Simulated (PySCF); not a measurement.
Intended: C3H9N, charge -1, doublet, at the geometry of the source list (a state made from the parent by changing its charge; the spin is typed, not shown lowest) (in this run its highest filled SCF level lies above zero, so its values depend strongly on the basis, on diffuse functions most of all), PBE0/6-31G, IEF-PCM(water) in PySCF.

The PySCF input:
```python
from pyscf import gto, scf, dft, solvent

mol = gto.Mole()
mol.atom = '''
    C    -0.35560000    1.30110000    0.28580000
    N    -0.13830000   -0.12010000    0.43680000
    C     1.26410000   -0.45470000    0.31910000
    C    -0.94200000   -0.87640000   -0.49940000
    H    -0.06920000    1.67410000   -0.71200000
    H     0.22820000    1.83590000    1.03440000
    H    -1.41010000    1.52120000    0.44790000
    H     1.68130000   -0.20620000   -0.67080000
    H     1.39270000   -1.52280000    0.49050000
    H     1.82580000    0.08880000    1.07780000
    H    -0.68580000   -0.66290000   -1.55040000
    H    -0.79780000   -1.94030000   -0.31680000
    H    -1.99310000   -0.63780000   -0.34290000
'''
mol.basis = '6-31g'
mol.charge = -1
mol.spin = 1
mol.verbose = 4
mol.build()

mf = dft.UKS(mol)
mf.xc = 'pbe0'
mf = mf.PCM()
mf.with_solvent.method = 'IEFPCM-SMD'
mf.with_solvent.eps = 78.3553
mf.kernel()
```

What the program printed (banner, timings and long lists left out):

```
DIIS = <class 'pyscf.scf.diis.CDIIS'>
diis_start_cycle = 1
diis_space = 8
diis_damp = 0
SCF conv_tol = 1e-09
SCF conv_tol_grad = None
SCF max_cycles = 50
direct_scf = True
direct_scf_tol = 1e-13
number electrons alpha = 18  beta = 17
XC library pyscf.dft.libxc version 7.1.2
    S. Lehtola, C. Steigemann, M. J. T. Oliveira, and M. A. L. Marques,  SoftwareX 7, 1–5 (2018)
XC functionals = pbe0
    C. Adamo and V. Barone,  J. Chem. Phys. 110, 6158 (1999)
    M. Ernzerhof and G. E. Scuseria,  J. Chem. Phys. 110, 5029 (1999)
radial grids:
    Treutler-Ahlrichs [JCP 102, 346 (1995); DOI:10.1063/1.469408] (M4) radial grids

becke partition: Becke, JCP 88, 2547 (1988); DOI:10.1063/1.454033
pruning grids: <function nwchem_prune>
grids dens level: 3
symmetrized grids: False
atomic radii adjust function: <function treutler_atomic_radii_adjust>
small_rho_cutoff = 0
******** <class 'pyscf.solvent.pcm.PCM'> (In testing) ********

WARN: PCM is an experimental feature. It is still in testing.
Features and APIs may be changed in the future.

lebedev_order = 29 (302 grids per sphere)
eps = 78.3553
frozen = False
Set gradient conv threshold to 3.16228e-05
tot grids = 144528
Traceback (most recent call last):
  File "input.py", line 30, in <module>
  File "<string>", line 2, in kernel
  File "site-packages/pyscf/scf/hf.py", line 2099, in scf
  File "site-packages/pyscf/scf/hf.py", line 132, in kernel
  File "site-packages/pyscf/solvent/_attach_solvent.py", line 88, in get_veff
  File "site-packages/pyscf/solvent/ddcosmo.py", line 764, in kernel
  File "site-packages/pyscf/solvent/pcm.py", line 470, in _get_vind
  File "site-packages/pyscf/solvent/pcm.py", line 445, in build
RuntimeError: Unknown implicit solvent model: IEFPCM-SMD
```

Task: Find the mistake and give the fix.

Result: The model's name is misspelt. The program stops before any SCF cycle: `RuntimeError: Unknown implicit solvent model: IEFPCM-SMD`. Mend: 'IEF-PCM'.
```diff
 mf = mf.PCM()
-mf.with_solvent.method = 'IEFPCM-SMD'
+mf.with_solvent.method = 'IEF-PCM'
 mf.with_solvent.eps = 78.3553
```
The mended run converges to -174.13301 Eh.
